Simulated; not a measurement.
**BO (quartet): PBE, r2SCAN, PBE0, B3LYP, wB97M-V, B2PLYP over vertical spin and charge gaps, cc-pVDZ**

How well do these functionals follow the top wave-function level for BO (quartet) over vertical spin and charge gaps?

Computed with an electronic-structure code, Gaussian basis. Level: cc-pVDZ, all electrons in the functionals, frozen cores in the correlation of double hybrids and RPA.

The runs, in order: PBE, r2SCAN, PBE0, B3LYP, wB97M-V, B2PLYP, at charge 0, quartet; charge 0, doublet; charge 0, sextet; charge 1, triplet; charge 1, quintet.

21 further runs of the same task are left out: 2 for a known fault of the program, 8 that didn't finish, 11 set aside as unsound or not needed. Runs told in other sessions of the task aren't counted.

## 1. What is computed

The geometry is a PBE0/def2-TZVP stationary point (not a proven minimum).

2 atoms, charge 0, spin multiplicity 4.

Atoms are counted from 1 here; the program's logs count them from 0.

Bond lengths: B1–O2 1.403 Å.

No dispersion term is added; wB97M-V holds VV10 nonlocal correlation. B3LYP takes the VWN-RPA correlation.

The geometry shown and the zero of energy belong to the point charge 0, quartet. The yardstick, UCCSD(T), and other wave-function levels (R restricted, U unrestricted, valence and pair active spaces) come from earlier runs.

## 2. PBE, charge 0, quartet

Input file in.yaml:

```yaml
crystal:
  periodic: [false, false, false]
  atoms:
    - {symbol: B, position_ang: [0.000000, 0.000000, 0.000000]}
    - {symbol: O, position_ang: [0.000000, 0.000000, 1.403204]}
basis:
  gaussian: {orbitals: cc-pVDZ}
magnetization: {spin_polarized: true, initial_magnetization: 3}
hamiltonian: {xc: {name: PBE}}
output: {orbitals: {seedname: orbitals}}
```

Launch:

```bash
$ dft run in.yaml --threads 1 --pin off --events-out ev --progress --plain --max-ram 2393MiB
```

Log, shortened:

```text
Functional definition: PBE
  name "PBE"
  cite "Perdew, Burke & Ernzerhof, Phys. Rev. Lett. 77, 3865 (1996) doi:10.1103/PhysRevLett.77.3865"
  parent pbe
[...]
289 factors; their error is unknown
[...]
mean field -2713.02444204 eV, -99.7018092909 hartree, gradient 3.2e-5 eV, S^2 3.752972; 7 other end points of the search recorded, 0 dependent functions left out
reference -2713.02446597 eV, -99.7018101705 hartree; 8, 5 occupied and 20, 23 virtual orbitals, 289 factors
Total energy: -2713.02446597 eV, -99.7018101705 hartree
```

It took 0.93 s on 1 thread of Arm Neoverse V2, shared host.

From the report: ⟨S²⟩ of the determinant 3.753 (pure quartet: 3.75).

## 3. PBE, charge 0, doublet

in.yaml: that of step 2 with these lines changed.

```diff
@@ -7,3 +7,3 @@
   gaussian: {orbitals: cc-pVDZ}
-magnetization: {spin_polarized: true, initial_magnetization: 3}
+magnetization: {spin_polarized: true, initial_magnetization: 1}
 hamiltonian: {xc: {name: PBE}}
```

The command is unchanged.

Log, shortened:

```text
Functional definition: PBE
  name "PBE"
  cite "Perdew, Burke & Ernzerhof, Phys. Rev. Lett. 77, 3865 (1996) doi:10.1103/PhysRevLett.77.3865"
  parent pbe
[...]
289 factors; their error is unknown
[...]
mean field -2717.88344126 eV, -99.8803742188 hartree, gradient 4.9e-5 eV, S^2 0.763040; 0 other end points of the search recorded, 0 dependent functions left out
reference -2717.88346539 eV, -99.8803751054 hartree; 7, 6 occupied and 21, 22 virtual orbitals, 289 factors
Total energy: -2717.88346539 eV, -99.8803751054 hartree
```

It took 0.33 s on 1 thread of Arm Neoverse V2, shared host.

From the report: ⟨S²⟩ of the determinant 0.763 (pure doublet: 0.75).

From charge 0, quartet: -4.859 eV.

## 4. PBE, charge 0, sextet

in.yaml: that of step 3 with these lines changed.

```diff
@@ -7,3 +7,3 @@
   gaussian: {orbitals: cc-pVDZ}
-magnetization: {spin_polarized: true, initial_magnetization: 1}
+magnetization: {spin_polarized: true, initial_magnetization: 5}
 hamiltonian: {xc: {name: PBE}}
```

Same command.

Log, shortened:

```text
Functional definition: PBE
  name "PBE"
  cite "Perdew, Burke & Ernzerhof, Phys. Rev. Lett. 77, 3865 (1996) doi:10.1103/PhysRevLett.77.3865"
  parent pbe
[...]
289 factors; their error is unknown
[...]
mean field -2706.29462312 eV, -99.4544930071 hartree, gradient 1.5e-5 eV, S^2 8.752392; 0 other end points of the search recorded, 0 dependent functions left out
reference -2706.29464907 eV, -99.4544939609 hartree; 9, 4 occupied and 19, 24 virtual orbitals, 289 factors
Total energy: -2706.29464907 eV, -99.4544939609 hartree
```

It took 0.33 s on 1 thread of Arm Neoverse V2, shared host.

From the report: ⟨S²⟩ of the determinant 8.752 (pure sextet: 8.75).

From charge 0, quartet: +6.730 eV.

## 5. PBE, charge 1, triplet

in.yaml: that of step 4 with these lines changed.

```diff
@@ -7,3 +7,4 @@
   gaussian: {orbitals: cc-pVDZ}
-magnetization: {spin_polarized: true, initial_magnetization: 5}
+total_charge: 1
+magnetization: {spin_polarized: true, initial_magnetization: 2}
 hamiltonian: {xc: {name: PBE}}
```

Same command.

Log, shortened:

```text
Functional definition: PBE
  name "PBE"
  cite "Perdew, Burke & Ernzerhof, Phys. Rev. Lett. 77, 3865 (1996) doi:10.1103/PhysRevLett.77.3865"
  parent pbe
[...]
289 factors; their error is unknown
[...]
mean field -2705.15949100 eV, -99.4127776712 hartree, gradient 5.5e-5 eV, S^2 2.002113; 1 other end points of the search recorded, 0 dependent functions left out
reference -2705.15951364 eV, -99.4127785032 hartree; 7, 5 occupied and 21, 23 virtual orbitals, 289 factors
Total energy: -2705.15951364 eV, -99.4127785032 hartree
```

Wall time 0.42 s (1 thread of Arm Neoverse V2, shared host).

From the report: ⟨S²⟩ of the determinant 2.002 (pure triplet: 2.00).

From charge 0, quartet: +7.865 eV.

## 6. PBE, charge 1, quintet

in.yaml: that of step 5 with these lines changed.

```diff
@@ -8,3 +8,3 @@
 total_charge: 1
-magnetization: {spin_polarized: true, initial_magnetization: 2}
+magnetization: {spin_polarized: true, initial_magnetization: 4}
 hamiltonian: {xc: {name: PBE}}
```

Launched as before.

Log, shortened:

```text
Functional definition: PBE
  name "PBE"
  cite "Perdew, Burke & Ernzerhof, Phys. Rev. Lett. 77, 3865 (1996) doi:10.1103/PhysRevLett.77.3865"
  parent pbe
[...]
289 factors; their error is unknown
[...]
mean field -2698.82846786 eV, -99.1801168622 hartree, gradient 4.5e-5 eV, S^2 6.002325; 1 other end points of the search recorded, 0 dependent functions left out
reference -2698.82849501 eV, -99.1801178600 hartree; 8, 4 occupied and 20, 24 virtual orbitals, 289 factors
Total energy: -2698.82849501 eV, -99.1801178600 hartree
```

Wall time 0.45 s (1 thread of Arm Neoverse V2, shared host).

From the report: ⟨S²⟩ of the determinant 6.002 (pure quintet: 6.00).

From charge 0, quartet: +14.196 eV.

## 7. r2SCAN, charge 0, quartet

Input file in.yaml:

```yaml
crystal:
  periodic: [false, false, false]
  atoms:
    - {symbol: B, position_ang: [0.000000, 0.000000, 0.000000]}
    - {symbol: O, position_ang: [0.000000, 0.000000, 1.403204]}
basis:
  gaussian: {orbitals: cc-pVDZ}
magnetization: {spin_polarized: true, initial_magnetization: 3}
hamiltonian: {xc: {name: r2SCAN}}
```

Launched as before.

Log, shortened:

```text
Functional definition: r2SCAN
  name "r2SCAN"
  cite "Furness, Kaplan, Ning, Perdew & Sun, J. Phys. Chem. Lett. 11, 8208 (2020) doi:10.1021/acs.jpclett.0c02405"
  cite "Furness, Kaplan, Ning, Perdew & Sun, J. Phys. Chem. Lett. 11, 9248 (2020) doi:10.1021/acs.jpclett.0c03077"
  parent r2scan
[...]
289 factors; their error is unknown
[...]
mean field -2715.12550207 eV, -99.7790218231 hartree, gradient 1.2e-5 eV, S^2 3.754393; 4 other end points of the search recorded, 0 dependent functions left out
reference -2715.12550993 eV, -99.7790221117 hartree; 8, 5 occupied and 20, 23 virtual orbitals, 289 factors
Total energy: -2715.12550993 eV, -99.7790221117 hartree
```

Run time: 2.8 s. Hardware: 1 thread of Arm Neoverse V2, shared host.

From the report: ⟨S²⟩ of the determinant 3.754 (pure quartet: 3.75).

## 8. r2SCAN, charge 0, doublet

in.yaml: that of step 7 with these lines changed.

```diff
@@ -7,3 +7,3 @@
   gaussian: {orbitals: cc-pVDZ}
-magnetization: {spin_polarized: true, initial_magnetization: 3}
+magnetization: {spin_polarized: true, initial_magnetization: 1}
 hamiltonian: {xc: {name: r2SCAN}}
```

Same command.

Log, shortened:

```text
Functional definition: r2SCAN
  name "r2SCAN"
  cite "Furness, Kaplan, Ning, Perdew & Sun, J. Phys. Chem. Lett. 11, 8208 (2020) doi:10.1021/acs.jpclett.0c02405"
  cite "Furness, Kaplan, Ning, Perdew & Sun, J. Phys. Chem. Lett. 11, 9248 (2020) doi:10.1021/acs.jpclett.0c03077"
  parent r2scan
[...]
289 factors; their error is unknown
[...]
mean field -2719.57572107 eV, -99.9425643548 hartree, gradient 3.0e-5 eV, S^2 0.774477; 0 other end points of the search recorded, 0 dependent functions left out
reference -2719.57572860 eV, -99.9425646314 hartree; 7, 6 occupied and 21, 22 virtual orbitals, 289 factors
Total energy: -2719.57572860 eV, -99.9425646314 hartree
```

Wall time 0.84 s (1 thread of Arm Neoverse V2, shared host).

From the report: ⟨S²⟩ of the determinant 0.774 (pure doublet: 0.75).

From charge 0, quartet: -4.450 eV.

## 9. r2SCAN, charge 0, sextet

in.yaml: that of step 8 with these lines changed.

```diff
@@ -7,3 +7,3 @@
   gaussian: {orbitals: cc-pVDZ}
-magnetization: {spin_polarized: true, initial_magnetization: 1}
+magnetization: {spin_polarized: true, initial_magnetization: 5}
 hamiltonian: {xc: {name: r2SCAN}}
```

Launched as before.

Log, shortened:

```text
Functional definition: r2SCAN
  name "r2SCAN"
  cite "Furness, Kaplan, Ning, Perdew & Sun, J. Phys. Chem. Lett. 11, 8208 (2020) doi:10.1021/acs.jpclett.0c02405"
  cite "Furness, Kaplan, Ning, Perdew & Sun, J. Phys. Chem. Lett. 11, 9248 (2020) doi:10.1021/acs.jpclett.0c03077"
  parent r2scan
[...]
289 factors; their error is unknown
[...]
mean field -2708.64747627 eV, -99.5409587659 hartree, gradient 4.0e-5 eV, S^2 8.754835; 0 other end points of the search recorded, 0 dependent functions left out
reference -2708.64748411 eV, -99.5409590538 hartree; 9, 4 occupied and 19, 24 virtual orbitals, 289 factors
Total energy: -2708.64748411 eV, -99.5409590538 hartree
```

Run time: 0.87 s. Hardware: 1 thread of Arm Neoverse V2, shared host.

From the report: ⟨S²⟩ of the determinant 8.755 (pure sextet: 8.75).

From charge 0, quartet: +6.478 eV.

## 10. r2SCAN, charge 1, triplet

in.yaml: that of step 9 with these lines changed.

```diff
@@ -7,3 +7,4 @@
   gaussian: {orbitals: cc-pVDZ}
-magnetization: {spin_polarized: true, initial_magnetization: 5}
+total_charge: 1
+magnetization: {spin_polarized: true, initial_magnetization: 2}
 hamiltonian: {xc: {name: r2SCAN}}
```

The command is unchanged.

Log, shortened:

```text
Functional definition: r2SCAN
  name "r2SCAN"
  cite "Furness, Kaplan, Ning, Perdew & Sun, J. Phys. Chem. Lett. 11, 8208 (2020) doi:10.1021/acs.jpclett.0c02405"
  cite "Furness, Kaplan, Ning, Perdew & Sun, J. Phys. Chem. Lett. 11, 9248 (2020) doi:10.1021/acs.jpclett.0c03077"
  parent r2scan
[...]
289 factors; their error is unknown
[...]
mean field -2707.08866539 eV, -99.4836735226 hartree, gradient 8.2e-5 eV, S^2 2.003845; 0 other end points of the search recorded, 0 dependent functions left out
reference -2707.08867246 eV, -99.4836737822 hartree; 7, 5 occupied and 21, 23 virtual orbitals, 289 factors
Total energy: -2707.08867246 eV, -99.4836737822 hartree
```

Wall time 0.78 s (1 thread of Arm Neoverse V2, shared host).

From the report: ⟨S²⟩ of the determinant 2.004 (pure triplet: 2.00).

From charge 0, quartet: +8.037 eV.

## 11. r2SCAN, charge 1, quintet

in.yaml: that of step 10 with these lines changed.

```diff
@@ -8,3 +8,4 @@
 total_charge: 1
-magnetization: {spin_polarized: true, initial_magnetization: 2}
+magnetization: {spin_polarized: true, initial_magnetization: 4}
 hamiltonian: {xc: {name: r2SCAN}}
+output: {forces: true}
```

Same command.

Log, shortened:

```text
Functional definition: r2SCAN
  name "r2SCAN"
  cite "Furness, Kaplan, Ning, Perdew & Sun, J. Phys. Chem. Lett. 11, 8208 (2020) doi:10.1021/acs.jpclett.0c02405"
  cite "Furness, Kaplan, Ning, Perdew & Sun, J. Phys. Chem. Lett. 11, 9248 (2020) doi:10.1021/acs.jpclett.0c03077"
  parent r2scan
[...]
289 factors; their error is unknown
[...]
mean field -2701.08014952 eV, -99.2628646369 hartree, gradient 2.3e-5 eV, S^2 6.004701; 1 other end points of the search recorded, 0 dependent functions left out
[...]
reference -2701.08015795 eV, -99.2628649467 hartree; 8, 4 occupied and 20, 24 virtual orbitals, 289 factors
Total energy: -2701.08015795 eV, -99.2628649467 hartree
Atom 0 at     0.000000     0.000000     0.000000 Å, force    -0.000000     0.000000    -7.502466 eV/Å
Atom 1 at     0.000000     0.000000     1.403204 Å, force     0.000000    -0.000000     7.502466 eV/Å
Dipole moment:    -0.000000     0.000000    -0.093223 e Å
```

It took 1.1 s on 1 thread of Arm Neoverse V2, shared host.

From the report: ⟨S²⟩ of the determinant 6.005 (pure quintet: 6.00).

From charge 0, quartet: +14.045 eV.

## 12. PBE0, charge 0, quartet

Input file in.yaml:

```yaml
crystal:
  periodic: [false, false, false]
  atoms:
    - {symbol: B, position_ang: [0.000000, 0.000000, 0.000000]}
    - {symbol: O, position_ang: [0.000000, 0.000000, 1.403204]}
basis:
  gaussian: {orbitals: cc-pVDZ}
magnetization: {spin_polarized: true, initial_magnetization: 3}
hamiltonian: {xc: {name: PBE0}}
output: {orbitals: {seedname: orbitals}}
```

The command is unchanged.

Log, shortened:

```text
Functional definition: PBE0
  name "PBE0"
  cite "Adamo & Barone, J. Chem. Phys. 110, 6158 (1999) doi:10.1063/1.478522"
  cite "Perdew, Burke & Ernzerhof, Phys. Rev. Lett. 77, 3865 (1996) doi:10.1103/PhysRevLett.77.3865"
  parent pbe
[...]
260 factors; integrals over basis functions are off by at most 6.7e-4 eV
[...]
mean field -2713.26438514 eV, -99.7106270374 hartree, gradient 1.1e-5 eV, S^2 3.752951; 3 other end points of the search recorded, 0 dependent functions left out
reference -2713.26440431 eV, -99.7106277417 hartree; 8, 5 occupied and 20, 23 virtual orbitals, 260 factors
Total energy: -2713.26440431 eV, -99.7106277417 hartree
```

Run time: 0.78 s. Hardware: 1 thread of Arm Neoverse V2, shared host.

From the report: ⟨S²⟩ of the determinant 3.753 (pure quartet: 3.75).

The fields below are evaluated on a grid from the run's orbitals.

Frontier orbitals at PBE0/cc-pVDZ (alpha spin), with the share of their density that lies nearest to each atom:

```
orbital  energy (eV)           lies on
 HOMO-1        -9.78  B1 85 %; O2 15 %
   HOMO        -4.80  B1 86 %; O2 14 %
   LUMO        -1.59  B1 83 %; O2 17 %
```

ELF in a plane through or near 2 of the atoms.

Ten even steps from ' ' (0.00) to '@' (0.93):
```
                                                        
              ....::::....                              
            ..--==++++==..                              
        ....==**####**++::                              
        ..::++####%%##++::                              
        ::--**%%%%%%##**--......::----::::              
      ..--==##%%@@%%##**==----==++****++==::            
      ..--++##%%%%%%**++++++**##%%%%%%%%##==..          
      ..--==##%%##--....--##%%%%####@@@@%%**::..        
      ..--==####**..@@%%--%%@@**::--%%@@%%**--..        
      ..--==**##++..@@@@--%%@@++====##@@@@**--..        
      ..--==##%%##--....::##%%%%####@@@@%%**::..        
      ..--==##%%%%%%++++++++**##%%%%%%%%##==..          
      ..--==##%%@@%%##**==----==++****++==::            
        ::--**%%%%%%##**--......::----::::              
        ..::++####%%##++::                              
        ....==****##**++::                              
            ..--==++++==::                              
                ....::....                              
                                                        
```
The map spans 6.6 Å across and 5.2 Å up, centred on the molecule. Atoms in the plane (x, y in Å): B1 (-0.7, 0.0), O2 (0.7, 0.0).

On the surface of density 0.002 e/bohr³ the electrostatic potential runs from -0.50 V near O2 to 1.48 V near B1.

The spin density lies nearest to B1 64 %; O2 36 %.

(Part 1 of 3 ends here.)
